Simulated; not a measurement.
**HClF (doublet): correlated methods under varied settings at distance Cl1–H2 along a hydrogen transfer = 1.189 Å**

Aim: run HClF (doublet) at one geometry under a spread of methods and options, and see what each costs and gives.

Program: an electronic-structure code, Gaussian basis. Level of theory: the settings change from run to run. These are calculated values, not measurements.

9 further runs of the same task are left out: 7 that didn't finish, 2 set aside as unsound or not needed.

### 1 The geometry

The geometry derives from fragments relaxed apart (PBE0/def2-TZVP) and kept rigid, so it is no stationary point. A hydrogen atom is moved between rigid fragments.

3 atoms, charge 0, spin multiplicity 2.

Atoms are counted from 1 here; the program's logs count them from 0.

Bond lengths: Cl1–H2 1.189 Å.

### 2 HF/STO-3G

in.yaml reads:

```yaml
crystal:
  periodic: [false, false, false]
  atoms:
    - {symbol: Cl, position_ang: [0.000000, 0.000000, -1.327000]}
    - {symbol: H, position_ang: [0.000000, 0.000000, -0.138000]}
    - {symbol: F, position_ang: [0.000000, 0.000000, 1.465000]}
basis:
  gaussian: {orbitals: STO-3G}
magnetization: {spin_polarized: false, initial_magnetization: 1}
hamiltonian: {xc: hf}
output: {orbitals: {seedname: orbitals}}
```

Command:

```console
dft run in.yaml --threads 1 --pin off --events-out ev --progress --plain --max-ram 2393MiB
```

The program printed:

```text
Functional definition: HF
  name "HF"
  cite "Fock, Z. Phys. 61, 126 (1930) doi:10.1007/BF01340294"
  parent pbe
  exchange = exact_x
  correlation = 0
170 factors; integrals over basis functions are off by at most 2.3e-5 eV
mean field evaluation 1: about -15049.3484 eV, gradient 1.3e1 eV
mean field evaluation 2: about -15049.3702 eV, gradient 1.3e1 eV
mean field evaluation 4: about -15050.5819 eV, gradient 1.7e0 eV
mean field evaluation 8: about -15050.6112 eV, gradient 2.7e-4 eV
mean field evaluation 16: about -15050.8970 eV, gradient 8.6e-2 eV
mean field evaluation 32: about -15050.6112 eV, gradient 3.2e-5 eV
mean field -15050.89828229 eV, -553.1103100090 hartree, gradient 3.7e-6 eV, S^2 0.750000; 3 other end points of the search recorded, 0 dependent functions left out
reference -15050.89828229 eV, -553.1103100090 hartree; 14, 13 occupied and 1, 2 virtual orbitals, 170 factors
Total energy: -15050.89828229 eV, -553.1103100090 hartree
```

Run time: 0.12 s. Hardware: 1 thread of Arm Neoverse V1, shared host.

### 3 MP2 on ROHF/def2-SVP

Edit in.yaml of step 2 so:

```diff
@@ -7,5 +7,5 @@
 basis:
-  gaussian: {orbitals: STO-3G}
+  gaussian: {orbitals: def2-SVP}
 magnetization: {spin_polarized: false, initial_magnetization: 1}
-hamiltonian: {xc: hf}
-output: {orbitals: {seedname: orbitals}}
+correlation: {method: mp2, electrons: valence}
+output: {forces: true}
```

Launched as before.

The program printed, shortened:

```text
Functional definition: HF
  name "HF"
  cite "Fock, Z. Phys. 61, 126 (1930) doi:10.1007/BF01340294"
  parent pbe
[...]
341 factors; integrals over basis functions are off by at most 1.1e-3 eV
[...]
mean field -15216.61943853 eV, -559.2004501710 hartree, gradient 1.2e-6 eV, S^2 0.750000; 9 other end points of the search recorded, 0 dependent functions left out
[...]
6 core orbitals not correlated: weight in the atoms' cores, before any rotation towards them, 1.000 or more for the frozen orbitals, at most 0.000 for the correlated occupied ones
reference -15216.61943853 eV, -559.2004501710 hartree; 8, 7 occupied and 23, 24 virtual orbitals, 341 factors
second order -7.81645277 eV of doubles, -0.07576621 eV of singles
[...]
Total energy: -15224.51165751 eV, -559.4904838689 hartree
Atom 0 at     0.000000     0.000000    -1.327000 Å, force     0.000000     0.000000    -4.422945 eV/Å
Atom 1 at     0.000000     0.000000    -0.138000 Å, force    -0.000000    -0.000000     2.947401 eV/Å
Atom 2 at     0.000000     0.000000     1.465000 Å, force    -0.000000    -0.000000     1.475544 eV/Å
Dipole moment:    -0.000000     0.000000     0.403186 e Å
```

It took 1.4 s on 1 thread of Arm Neoverse V1, shared host.

### 4 BCCD(T) on ROHF/cc-pVDZ

Edit in.yaml of step 3 so:

```diff
@@ -7,5 +7,7 @@
 basis:
-  gaussian: {orbitals: def2-SVP}
+  gaussian: {orbitals: cc-pVDZ}
 magnetization: {spin_polarized: false, initial_magnetization: 1}
-correlation: {method: mp2, electrons: valence}
+hamiltonian: {pseudopotentials: {relativity: none}}
+correlation: {method: bccd_t, electrons: valence}
+scf: {lower_state_search: off}
 output: {forces: true}
```

Same command.

The program printed, shortened:

```text
Functional definition: HF
  name "HF"
  cite "Fock, Z. Phys. 61, 126 (1930) doi:10.1007/BF01340294"
  parent pbe
[...]
369 factors; integrals over basis functions are off by at most 7.9e-4 eV
[...]
mean field -15223.21290675 eV, -559.4427556588 hartree, gradient 4.4e-6 eV, S^2 0.750000; 0 other end points of the search recorded, 0 dependent functions left out
6 core orbitals not correlated: weight in the atoms' cores, before any rotation towards them, 1.000 or more for the frozen orbitals, at most 0.000 for the correlated occupied ones
reference -15223.21290675 eV, -559.4427556588 hartree; 8, 7 occupied and 23, 24 virtual orbitals, 369 factors
second order -7.90542912 eV of doubles, -0.07353435 eV of singles
cycle   1  -8.54864297 eV  change   -5.7e-1 eV  update   3.9e-2
[...]
cycle  17  -8.68951217 eV  change    2.3e-9 eV  update   2.4e-8
perturbative correction -0.10110543 eV, -0.0037155559 hartree
[...]
Total energy: -15232.00352435 eV, -559.7658048971 hartree
Atom 0 at     0.000000     0.000000    -1.327000 Å, force     0.000000    -0.000000    -4.961265 eV/Å
Atom 1 at     0.000000     0.000000    -0.138000 Å, force    -0.000000     0.000000     3.526240 eV/Å
Atom 2 at     0.000000     0.000000     1.465000 Å, force     0.000000    -0.000000     1.435025 eV/Å
Dipole moment:    -0.000000     0.000000     0.399179 e Å
Checks for a lower state left out: starts, cluster_reference, orbital_swaps, neighbouring_geometries, increment
```

Wall time 3.5 s (1 thread of Arm Neoverse V1, shared host).

From the report: correlation -8.7906 eV; largest double amplitude 0.04.

### 5 CCSD/def2-mTZVP

in.yaml reads:

```yaml
crystal:
  periodic: [false, false, false]
  atoms:
    - {symbol: Cl, position_ang: [0.000000, 0.000000, -1.327000]}
    - {symbol: H, position_ang: [0.000000, 0.000000, -0.138000]}
    - {symbol: F, position_ang: [0.000000, 0.000000, 1.465000]}
basis:
  gaussian: {orbitals: def2-mTZVP, fitting: {mean_field: def2-universal-jkfit}}
magnetization: {spin_polarized: false, initial_magnetization: 1}
hamiltonian: {xc: {name: PBE0}}
correlation: {method: ccsd, electrons: outside_noble_gas, diis_vectors: 1}
scf: {lower_state_search: light}
```

Launched as before.

The program printed, shortened:

```text
Functional definition: PBE0
  name "PBE0"
  cite "Adamo & Barone, J. Chem. Phys. 110, 6158 (1999) doi:10.1063/1.478522"
  cite "Perdew, Burke & Ernzerhof, Phys. Rev. Lett. 77, 3865 (1996) doi:10.1103/PhysRevLett.77.3865"
  parent pbe
[...]
223 factors; integrals over basis functions are off by at most 1.6e0 eV
[...]
mean field -15246.91339539 eV, -560.3137325513 hartree, gradient 2.8e-6 eV, S^2 0.750000; 5 other end points of the search recorded, 0 dependent functions left out
[...]
6 core orbitals not correlated: weight in the atoms' cores, before any rotation towards them, 1.000 or more for the frozen orbitals, at most 0.000 for the correlated occupied ones
reference -15222.98669857 eV, -559.4344426613 hartree; 8, 7 occupied and 30, 31 virtual orbitals, 223 factors
second order -8.78489972 eV of doubles, -0.60334176 eV of singles
cycle   1  -9.17274161 eV  change    2.3e-1 eV  update   1.0e-1
[...]
cycle  17  -9.62506941 eV  change    7.2e-6 eV  update   4.2e-6
Total energy: -15232.61176797 eV, -559.7881574380 hartree
```

It took 11 s on 1 thread of Arm Neoverse V1, shared host.

From the report: correlation -9.6251 eV; T1 0.052; largest double amplitude 0.04. The orbitals are Kohn-Sham ones, so correlation energy and T1 don't compare with those on Hartree-Fock orbitals.

### 6 The runs in one table

```
                             level         correlated  functions  energy (eV)    time
                         HF/STO-3G                            15  -15050.8983  0.12 s
              MP2 on ROHF/def2-SVP            valence         37  -15224.5117   1.4 s
           BCCD(T) on ROHF/cc-pVDZ            valence         37  -15232.0035   3.5 s
CCSD/def2-mTZVP (on PBE0 orbitals)  outside noble gas         44  -15232.6118    11 s
```

### 7 Summary of results

| quantity | value |
| --- | --- |
| runs | 4 |
| quickest | HF/STO-3G, 0.12 s |
| slowest | CCSD/def2-mTZVP (on PBE0 orbitals), 11 s |

**Reading.** Total energies in different bases, with other cores or another treatment of relativity can't be set against each other. CCSD/def2-mTZVP (on PBE0 orbitals) took 92 times as long as HF/STO-3G; the jobs differ in more than the method.
